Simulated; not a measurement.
# SiP+ (triplet): wB97M-V, B2PLYP over a scan of the distance Si1–P2, 6-31G

How well do these functionals follow the top wave-function level for SiP+ (triplet) over a scan of the distance Si1–P2?

Method: 6-31G, all electrons in the functionals, frozen cores in the correlation of double hybrids and RPA; program: unnamed code, Gaussian basis.

Plan: wB97M-V, B2PLYP, at 1.756 Å; 1.992 Å; 2.217 Å; 2.390 Å; 2.728 Å; 3.135 Å; 3.504 Å; 4.157 Å; 4.793 Å; 5.978 Å; 7.515 Å.

20 further runs of the same task are left out: 2 for a known fault of the program, 17 that didn't finish, 1 set aside as unsound or not needed.

## 1. The geometry

The geometry derives from a PBE0/def2-TZVP stationary point (not a proven minimum). One bond is set to the value named and the two fragments are kept rigid.

2 atoms, charge 1, spin multiplicity 3.

Atoms are counted from 1 here; the program's logs count them from 0.

Bond lengths: Si1–P2 2.217 Å.

As a file:

| atom | x (Å) | y (Å) | z (Å) |
| --- | --- | --- | --- |
| Si1 | 0.00000 | 0.00000 | 0.00000 |
| P2 | 0.00000 | 0.00000 | 2.21660 |

No dispersion term is added; wB97M-V holds VV10 nonlocal correlation.

The geometry shown and the zero of energy belong to the point 2.217 Å. The yardstick, FCI, and other wave-function levels (R restricted, U unrestricted, valence and pair active spaces) come from earlier runs.

## 2. wB97M-V, 1.756 Å

Input file in.yaml:

```yaml
crystal:
  periodic: [false, false, false]
  atoms:
    - {symbol: Si, position_ang: [0.000000, 0.000000, 0.000000]}
    - {symbol: P, position_ang: [0.000000, 0.000000, 1.756000]}
basis:
  gaussian: {orbitals: 6-31G}
total_charge: 1
magnetization: {spin_polarized: true, initial_magnetization: 2}
hamiltonian: {xc: {name: wB97M-V}}
output: {forces: true, orbitals: {seedname: orbitals}}
```

The run is started by

```console
$ dft run in.yaml --threads 1 --pin off --events-out ev --progress --plain --max-ram 2393MiB
```

The log of the run (excerpt; [...] marks lines left out):

```text
Functional definition: wB97M-V
  name "wB97M-V"
  cite "Mardirossian & Head-Gordon, J. Chem. Phys. 144, 214110 (2016) doi:10.1063/1.4952647"
  cite "Becke, J. Chem. Phys. 107, 8554 (1997) doi:10.1063/1.475007"
  cite "Vydrov & Van Voorhis, J. Chem. Phys. 133, 244103 (2010) doi:10.1063/1.3521275"
  # Of w^i u^j: cxij and so on, Table III.
[...]
  gx(w, u) = 1 - cx + cx01*u + cx10*w
  gss(w, u) = css00 + css04*u^4 + css10*w + css20*w^2 + css43*w^4*u^3
  gos(w, u) = cos00 + cos10*w + (cos20 + cos21*u)*w^2 + (cos60 + cos61*u)*w^6
[...]
      + integral(e_c_pw_mod_opposite_spin*gos(b97_w_opposite, b97_u_opposite)) + vv10(b, c)
280 factors; integrals over basis functions are off by at most 8.9e-5 eV
118 factors; integrals over basis functions are off by at most 4.9e-6 eV
[...]
mean field -17149.16145558 eV, -630.2200593733 hartree, gradient 4.2e-6 eV, S^2 2.003308; 1 other end points of the search recorded, 0 dependent functions left out
[...]
reference -17149.16148637 eV, -630.2200605048 hartree; 15, 13 occupied and 11, 13 virtual orbitals, 280 factors
Total energy: -17149.16148637 eV, -630.2200605048 hartree
Atom 0 at     0.000000     0.000000     0.000000 Å, force     0.000000    -0.000000   -16.133956 eV/Å
Atom 1 at     0.000000     0.000000     1.756000 Å, force    -0.000000     0.000000    16.133956 eV/Å
Dipole moment:    -0.000000    -0.000000    -0.370839 e Å
```

It took 3.5 s on 1 thread of Arm Neoverse V2, shared host.

From the report: ⟨S²⟩ of the determinant 2.003 (pure triplet: 2.00).

## 3. wB97M-V, 1.992 Å

Input file in.yaml:

```yaml
crystal:
  periodic: [false, false, false]
  atoms:
    - {symbol: Si, position_ang: [0.000000, 0.000000, 0.000000]}
    - {symbol: P, position_ang: [0.000000, 0.000000, 1.992000]}
basis:
  gaussian: {orbitals: 6-31G}
total_charge: 1
magnetization: {spin_polarized: true, initial_magnetization: 2}
hamiltonian: {xc: {name: wB97M-V}}
output: {orbitals: {seedname: orbitals}}
```

Same command.

The log of the run (excerpt; [...] marks lines left out):

```text
Functional definition: wB97M-V
  name "wB97M-V"
  cite "Mardirossian & Head-Gordon, J. Chem. Phys. 144, 214110 (2016) doi:10.1063/1.4952647"
  cite "Becke, J. Chem. Phys. 107, 8554 (1997) doi:10.1063/1.475007"
  cite "Vydrov & Van Voorhis, J. Chem. Phys. 133, 244103 (2010) doi:10.1063/1.3521275"
  # Of w^i u^j: cxij and so on, Table III.
[...]
  gx(w, u) = 1 - cx + cx01*u + cx10*w
  gss(w, u) = css00 + css04*u^4 + css10*w + css20*w^2 + css43*w^4*u^3
  gos(w, u) = cos00 + cos10*w + (cos20 + cos21*u)*w^2 + (cos60 + cos61*u)*w^6
[...]
      + integral(e_c_pw_mod_opposite_spin*gos(b97_w_opposite, b97_u_opposite)) + vv10(b, c)
280 factors; integrals over basis functions are off by at most 1.2e-4 eV
118 factors; integrals over basis functions are off by at most 5.5e-6 eV
[...]
mean field -17151.34053107 eV, -630.3001389207 hartree, gradient 3.6e-6 eV, S^2 2.006629; 1 other end points of the search recorded, 0 dependent functions left out
reference -17151.34056196 eV, -630.3001400558 hartree; 15, 13 occupied and 11, 13 virtual orbitals, 280 factors
Total energy: -17151.34056196 eV, -630.3001400558 hartree
```

It took 4.3 s on 1 thread of Arm Neoverse V2, shared host.

From the report: ⟨S²⟩ of the determinant 2.007 (pure triplet: 2.00).

## 4. wB97M-V, 2.217 Å

Input file in.yaml:

```yaml
crystal:
  periodic: [false, false, false]
  atoms:
    - {symbol: Si, position_ang: [0.000000, 0.000000, 0.000000]}
    - {symbol: P, position_ang: [0.000000, 0.000000, 2.216600]}
basis:
  gaussian: {orbitals: 6-31G}
total_charge: 1
magnetization: {spin_polarized: true, initial_magnetization: 2}
hamiltonian: {xc: {name: wB97M-V}}
output: {forces: true, orbitals: {seedname: orbitals}}
```

Same command.

The log of the run (excerpt; [...] marks lines left out):

```text
Functional definition: wB97M-V
  name "wB97M-V"
  cite "Mardirossian & Head-Gordon, J. Chem. Phys. 144, 214110 (2016) doi:10.1063/1.4952647"
  cite "Becke, J. Chem. Phys. 107, 8554 (1997) doi:10.1063/1.475007"
  cite "Vydrov & Van Voorhis, J. Chem. Phys. 133, 244103 (2010) doi:10.1063/1.3521275"
  # Of w^i u^j: cxij and so on, Table III.
[...]
  gx(w, u) = 1 - cx + cx01*u + cx10*w
  gss(w, u) = css00 + css04*u^4 + css10*w + css20*w^2 + css43*w^4*u^3
  gos(w, u) = cos00 + cos10*w + (cos20 + cos21*u)*w^2 + (cos60 + cos61*u)*w^6
[...]
      + integral(e_c_pw_mod_opposite_spin*gos(b97_w_opposite, b97_u_opposite)) + vv10(b, c)
280 factors; integrals over basis functions are off by at most 1.2e-4 eV
118 factors; integrals over basis functions are off by at most 5.6e-6 eV
[...]
mean field -17152.11311952 eV, -630.3285310226 hartree, gradient 1.1e-5 eV, S^2 2.002223; 2 other end points of the search recorded, 0 dependent functions left out
[...]
reference -17152.11315045 eV, -630.3285321591 hartree; 15, 13 occupied and 11, 13 virtual orbitals, 280 factors
Total energy: -17152.11315045 eV, -630.3285321591 hartree
Atom 0 at     0.000000     0.000000     0.000000 Å, force    -0.000000     0.000000    -1.543706 eV/Å
Atom 1 at     0.000000     0.000000     2.216600 Å, force    -0.000000     0.000000     1.543706 eV/Å
Dipole moment:    -0.000000     0.000000    -0.455226 e Å
```

Run time: 6.5 s. Hardware: 1 thread of Arm Neoverse V2, shared host.

From the report: ⟨S²⟩ of the determinant 2.002 (pure triplet: 2.00).

## 5. wB97M-V, 2.390 Å

Input file in.yaml:

```yaml
crystal:
  periodic: [false, false, false]
  atoms:
    - {symbol: Si, position_ang: [0.000000, 0.000000, 0.000000]}
    - {symbol: P, position_ang: [0.000000, 0.000000, 2.390000]}
basis:
  gaussian: {orbitals: 6-31G}
total_charge: 1
magnetization: {spin_polarized: true, initial_magnetization: 2}
hamiltonian: {xc: {name: wB97M-V}}
output: {orbitals: {seedname: orbitals}}
```

Launched as before.

The log of the run (excerpt; [...] marks lines left out):

```text
Functional definition: wB97M-V
  name "wB97M-V"
  cite "Mardirossian & Head-Gordon, J. Chem. Phys. 144, 214110 (2016) doi:10.1063/1.4952647"
  cite "Becke, J. Chem. Phys. 107, 8554 (1997) doi:10.1063/1.475007"
  cite "Vydrov & Van Voorhis, J. Chem. Phys. 133, 244103 (2010) doi:10.1063/1.3521275"
  # Of w^i u^j: cxij and so on, Table III.
[...]
  gx(w, u) = 1 - cx + cx01*u + cx10*w
  gss(w, u) = css00 + css04*u^4 + css10*w + css20*w^2 + css43*w^4*u^3
  gos(w, u) = cos00 + cos10*w + (cos20 + cos21*u)*w^2 + (cos60 + cos61*u)*w^6
[...]
      + integral(e_c_pw_mod_opposite_spin*gos(b97_w_opposite, b97_u_opposite)) + vv10(b, c)
280 factors; integrals over basis functions are off by at most 1.6e-4 eV
118 factors; integrals over basis functions are off by at most 5.8e-6 eV
[...]
mean field -17152.17759344 eV, -630.3309003954 hartree, gradient 2.2e-5 eV, S^2 2.004566; 1 other end points of the search recorded, 0 dependent functions left out
reference -17152.17762464 eV, -630.3309015419 hartree; 15, 13 occupied and 11, 13 virtual orbitals, 280 factors
Total energy: -17152.17762464 eV, -630.3309015419 hartree
```

Run time: 2.7 s. Hardware: 1 thread of Arm Neoverse V2, shared host.

From the report: ⟨S²⟩ of the determinant 2.005 (pure triplet: 2.00).

From 2.217 Å: -6.2 kJ/mol.

## 6. wB97M-V, 2.728 Å

in.yaml: that of step 5 with these lines changed.

```diff
@@ -4,3 +4,3 @@
     - {symbol: Si, position_ang: [0.000000, 0.000000, 0.000000]}
-    - {symbol: P, position_ang: [0.000000, 0.000000, 2.390000]}
+    - {symbol: P, position_ang: [0.000000, 0.000000, 2.728000]}
 basis:
```

Same command.

The log of the run (excerpt; [...] marks lines left out):

```text
Functional definition: wB97M-V
  name "wB97M-V"
  cite "Mardirossian & Head-Gordon, J. Chem. Phys. 144, 214110 (2016) doi:10.1063/1.4952647"
  cite "Becke, J. Chem. Phys. 107, 8554 (1997) doi:10.1063/1.475007"
  cite "Vydrov & Van Voorhis, J. Chem. Phys. 133, 244103 (2010) doi:10.1063/1.3521275"
  # Of w^i u^j: cxij and so on, Table III.
[...]
  gx(w, u) = 1 - cx + cx01*u + cx10*w
  gss(w, u) = css00 + css04*u^4 + css10*w + css20*w^2 + css43*w^4*u^3
  gos(w, u) = cos00 + cos10*w + (cos20 + cos21*u)*w^2 + (cos60 + cos61*u)*w^6
[...]
      + integral(e_c_pw_mod_opposite_spin*gos(b97_w_opposite, b97_u_opposite)) + vv10(b, c)
280 factors; integrals over basis functions are off by at most 1.6e-4 eV
118 factors; integrals over basis functions are off by at most 5.9e-6 eV
[...]
mean field -17151.69913725 eV, -630.3133174547 hartree, gradient 8.5e-6 eV, S^2 2.039627; 1 other end points of the search recorded, 0 dependent functions left out
reference -17151.69916927 eV, -630.3133186314 hartree; 15, 13 occupied and 11, 13 virtual orbitals, 280 factors
Total energy: -17151.69916927 eV, -630.3133186314 hartree
```

Run time: 3.3 s. Hardware: 1 thread of Arm Neoverse V2, shared host.

From the report: ⟨S²⟩ of the determinant 2.040 (pure triplet: 2.00).

From 2.217 Å: +39.9 kJ/mol.

## 7. wB97M-V, 3.135 Å

Input file in.yaml:

```yaml
crystal:
  periodic: [false, false, false]
  atoms:
    - {symbol: Si, position_ang: [0.000000, 0.000000, 0.000000]}
    - {symbol: P, position_ang: [0.000000, 0.000000, 3.135000]}
basis:
  gaussian: {orbitals: 6-31G}
total_charge: 1
magnetization: {spin_polarized: true, initial_magnetization: 2}
hamiltonian: {xc: {name: wB97M-V}}
output: {forces: true, orbitals: {seedname: orbitals}}
```

Launched as before.

The log of the run (excerpt; [...] marks lines left out):

```text
Functional definition: wB97M-V
  name "wB97M-V"
  cite "Mardirossian & Head-Gordon, J. Chem. Phys. 144, 214110 (2016) doi:10.1063/1.4952647"
  cite "Becke, J. Chem. Phys. 107, 8554 (1997) doi:10.1063/1.475007"
  cite "Vydrov & Van Voorhis, J. Chem. Phys. 133, 244103 (2010) doi:10.1063/1.3521275"
  # Of w^i u^j: cxij and so on, Table III.
[...]
  gx(w, u) = 1 - cx + cx01*u + cx10*w
  gss(w, u) = css00 + css04*u^4 + css10*w + css20*w^2 + css43*w^4*u^3
  gos(w, u) = cos00 + cos10*w + (cos20 + cos21*u)*w^2 + (cos60 + cos61*u)*w^6
[...]
      + integral(e_c_pw_mod_opposite_spin*gos(b97_w_opposite, b97_u_opposite)) + vv10(b, c)
280 factors; integrals over basis functions are off by at most 1.2e-4 eV
118 factors; integrals over basis functions are off by at most 5.1e-6 eV
[...]
mean field -17151.05398642 eV, -630.2896085988 hartree, gradient 6.2e-6 eV, S^2 2.348693; 1 other end points of the search recorded, 0 dependent functions left out
[...]
reference -17151.05401970 eV, -630.2896098222 hartree; 15, 13 occupied and 11, 13 virtual orbitals, 280 factors
Total energy: -17151.05401970 eV, -630.2896098222 hartree
Atom 0 at     0.000000     0.000000     0.000000 Å, force     0.000000     0.000000     1.200660 eV/Å
Atom 1 at     0.000000     0.000000     3.135000 Å, force    -0.000000    -0.000000    -1.200660 eV/Å
Dipole moment:     0.000000    -0.000000    -0.955850 e Å
```

It took 3.8 s on 1 thread of Arm Neoverse V2, shared host.

From the report: ⟨S²⟩ of the determinant 2.349 (pure triplet: 2.00).

From 2.217 Å: +102.2 kJ/mol.

## 8. wB97M-V, 3.504 Å

Input file in.yaml:

```yaml
crystal:
  periodic: [false, false, false]
  atoms:
    - {symbol: Si, position_ang: [0.000000, 0.000000, 0.000000]}
    - {symbol: P, position_ang: [0.000000, 0.000000, 3.504000]}
basis:
  gaussian: {orbitals: 6-31G}
total_charge: 1
magnetization: {spin_polarized: true, initial_magnetization: 2}
hamiltonian: {xc: {name: wB97M-V}}
output: {orbitals: {seedname: orbitals}}
```

The command is unchanged.

The log of the run (excerpt; [...] marks lines left out):

```text
Functional definition: wB97M-V
  name "wB97M-V"
  cite "Mardirossian & Head-Gordon, J. Chem. Phys. 144, 214110 (2016) doi:10.1063/1.4952647"
  cite "Becke, J. Chem. Phys. 107, 8554 (1997) doi:10.1063/1.475007"
  cite "Vydrov & Van Voorhis, J. Chem. Phys. 133, 244103 (2010) doi:10.1063/1.3521275"
  # Of w^i u^j: cxij and so on, Table III.
[...]
  gx(w, u) = 1 - cx + cx01*u + cx10*w
  gss(w, u) = css00 + css04*u^4 + css10*w + css20*w^2 + css43*w^4*u^3
  gos(w, u) = cos00 + cos10*w + (cos20 + cos21*u)*w^2 + (cos60 + cos61*u)*w^6
[...]
      + integral(e_c_pw_mod_opposite_spin*gos(b97_w_opposite, b97_u_opposite)) + vv10(b, c)
280 factors; integrals over basis functions are off by at most 1.6e-4 eV
118 factors; integrals over basis functions are off by at most 4.4e-6 eV
[...]
mean field -17150.71862067 eV, -630.2772841350 hartree, gradient 2.2e-6 eV, S^2 2.651985; 6 other end points of the search recorded, 0 dependent functions left out
reference -17150.71865510 eV, -630.2772854003 hartree; 15, 13 occupied and 11, 13 virtual orbitals, 280 factors
Total energy: -17150.71865510 eV, -630.2772854003 hartree
```

Run time: 29 s. Hardware: 1 thread of Arm Neoverse V2, shared host.

From the report: ⟨S²⟩ of the determinant 2.652 (pure triplet: 2.00). The determinant is far from a pure spin state, so its energy mixes those of several spin states (harmless only where they are near-degenerate, as at dissociation).

From 2.217 Å: +134.5 kJ/mol.

## 9. wB97M-V, 4.157 Å

Input file in.yaml:

```yaml
crystal:
  periodic: [false, false, false]
  atoms:
    - {symbol: Si, position_ang: [0.000000, 0.000000, 0.000000]}
    - {symbol: P, position_ang: [0.000000, 0.000000, 4.157000]}
basis:
  gaussian: {orbitals: 6-31G}
total_charge: 1
magnetization: {spin_polarized: true, initial_magnetization: 2}
hamiltonian: {xc: {name: wB97M-V}}
output: {forces: true, orbitals: {seedname: orbitals}}
```

The command is unchanged.

The log of the run (excerpt; [...] marks lines left out):

```text
Functional definition: wB97M-V
  name "wB97M-V"
  cite "Mardirossian & Head-Gordon, J. Chem. Phys. 144, 214110 (2016) doi:10.1063/1.4952647"
  cite "Becke, J. Chem. Phys. 107, 8554 (1997) doi:10.1063/1.475007"
  cite "Vydrov & Van Voorhis, J. Chem. Phys. 133, 244103 (2010) doi:10.1063/1.3521275"
  # Of w^i u^j: cxij and so on, Table III.
[...]
  gx(w, u) = 1 - cx + cx01*u + cx10*w
  gss(w, u) = css00 + css04*u^4 + css10*w + css20*w^2 + css43*w^4*u^3
  gos(w, u) = cos00 + cos10*w + (cos20 + cos21*u)*w^2 + (cos60 + cos61*u)*w^6
[...]
      + integral(e_c_pw_mod_opposite_spin*gos(b97_w_opposite, b97_u_opposite)) + vv10(b, c)
280 factors; integrals over basis functions are off by at most 1.8e-4 eV
118 factors; integrals over basis functions are off by at most 4.9e-6 eV
[...]
mean field -17150.43215402 eV, -630.2667566799 hartree, gradient 6.1e-9 eV, S^2 2.997737; 4 other end points of the search recorded, 0 dependent functions left out
[...]
reference -17150.43218957 eV, -630.2667579863 hartree; 15, 13 occupied and 11, 13 virtual orbitals, 280 factors
Total energy: -17150.43218957 eV, -630.2667579863 hartree
Atom 0 at     0.000000     0.000000     0.000000 Å, force     0.000000    -0.000000     0.288419 eV/Å
Atom 1 at     0.000000     0.000000     4.157000 Å, force    -0.000000     0.000000    -0.288419 eV/Å
Dipole moment:     0.000000     0.000000    -1.663775 e Å
```

Wall time 45 s (1 thread of Arm Neoverse V2, shared host).

From the report: ⟨S²⟩ of the determinant 2.998 (pure triplet: 2.00). The determinant is far from a pure spin state, so its energy mixes those of several spin states (harmless only where they are near-degenerate, as at dissociation).

From 2.217 Å: +162.2 kJ/mol.

## 10. wB97M-V, 4.793 Å

Input file in.yaml:

```yaml
crystal:
  periodic: [false, false, false]
  atoms:
    - {symbol: Si, position_ang: [0.000000, 0.000000, 0.000000]}
    - {symbol: P, position_ang: [0.000000, 0.000000, 4.793000]}
basis:
  gaussian: {orbitals: 6-31G}
total_charge: 1
magnetization: {spin_polarized: true, initial_magnetization: 2}
hamiltonian: {xc: {name: wB97M-V}}
output: {orbitals: {seedname: orbitals}}
```

Same command.

The log of the run (excerpt; [...] marks lines left out):

```text
Functional definition: wB97M-V
  name "wB97M-V"
  cite "Mardirossian & Head-Gordon, J. Chem. Phys. 144, 214110 (2016) doi:10.1063/1.4952647"
  cite "Becke, J. Chem. Phys. 107, 8554 (1997) doi:10.1063/1.475007"
  cite "Vydrov & Van Voorhis, J. Chem. Phys. 133, 244103 (2010) doi:10.1063/1.3521275"
  # Of w^i u^j: cxij and so on, Table III.
[...]
  gx(w, u) = 1 - cx + cx01*u + cx10*w
  gss(w, u) = css00 + css04*u^4 + css10*w + css20*w^2 + css43*w^4*u^3
  gos(w, u) = cos00 + cos10*w + (cos20 + cos21*u)*w^2 + (cos60 + cos61*u)*w^6
[...]
      + integral(e_c_pw_mod_opposite_spin*gos(b97_w_opposite, b97_u_opposite)) + vv10(b, c)
280 factors; integrals over basis functions are off by at most 2.9e-4 eV
118 factors; integrals over basis functions are off by at most 5.3e-6 eV
[...]
mean field -17150.30727907 eV, -630.2621676101 hartree, gradient 5.6e-6 eV, S^2 2.999599; 12 other end points of the search recorded, 0 dependent functions left out
reference -17150.30731671 eV, -630.2621689935 hartree; 15, 13 occupied and 11, 13 virtual orbitals, 280 factors
Total energy: -17150.30731671 eV, -630.2621689935 hartree
```

Wall time 46 s (1 thread of Arm Neoverse V2, shared host).

From the report: ⟨S²⟩ of the determinant 3.000 (pure triplet: 2.00). The determinant is far from a pure spin state, so its energy mixes those of several spin states (harmless only where they are near-degenerate, as at dissociation).

From 2.217 Å: +174.2 kJ/mol.

## 11. wB97M-V, 5.978 Å

Input file in.yaml:

```yaml
crystal:
  periodic: [false, false, false]
  atoms:
    - {symbol: Si, position_ang: [0.000000, 0.000000, 0.000000]}
    - {symbol: P, position_ang: [0.000000, 0.000000, 5.978000]}
basis:
  gaussian: {orbitals: 6-31G}
total_charge: 1
magnetization: {spin_polarized: true, initial_magnetization: 2}
hamiltonian: {xc: {name: wB97M-V}}
output: {forces: true, orbitals: {seedname: orbitals}}
```

Launched as before.

The log of the run (excerpt; [...] marks lines left out):

```text
Functional definition: wB97M-V
  name "wB97M-V"
  cite "Mardirossian & Head-Gordon, J. Chem. Phys. 144, 214110 (2016) doi:10.1063/1.4952647"
  cite "Becke, J. Chem. Phys. 107, 8554 (1997) doi:10.1063/1.475007"
  cite "Vydrov & Van Voorhis, J. Chem. Phys. 133, 244103 (2010) doi:10.1063/1.3521275"
  # Of w^i u^j: cxij and so on, Table III.
[...]
  gx(w, u) = 1 - cx + cx01*u + cx10*w
  gss(w, u) = css00 + css04*u^4 + css10*w + css20*w^2 + css43*w^4*u^3
  gos(w, u) = cos00 + cos10*w + (cos20 + cos21*u)*w^2 + (cos60 + cos61*u)*w^6
[...]
      + integral(e_c_pw_mod_opposite_spin*gos(b97_w_opposite, b97_u_opposite)) + vv10(b, c)
280 factors; integrals over basis functions are off by at most 2.8e-4 eV
118 factors; integrals over basis functions are off by at most 5.9e-6 eV
[...]
mean field -17150.23789726 eV, -630.2596178755 hartree, gradient 3.3e-10 eV, S^2 3.000066; 8 other end points of the search recorded, 0 dependent functions left out
[...]
reference -17150.23793884 eV, -630.2596194036 hartree; 15, 13 occupied and 11, 13 virtual orbitals, 280 factors
Total energy: -17150.23793884 eV, -630.2596194036 hartree
Atom 0 at     0.000000     0.000000     0.000000 Å, force     0.000000    -0.000000     0.021129 eV/Å
Atom 1 at     0.000000     0.000000     5.978000 Å, force    -0.000000     0.000000    -0.021129 eV/Å
Dipole moment:     0.000000    -0.000000    -3.020259 e Å
```

Run time: 94 s. Hardware: 1 thread of Arm Neoverse V2, shared host.

From the report: ⟨S²⟩ of the determinant 3.000 (pure triplet: 2.00). The determinant is far from a pure spin state, so its energy mixes those of several spin states (harmless only where they are near-degenerate, as at dissociation).

From 2.217 Å: +180.9 kJ/mol.

[end of part 1 of 2]
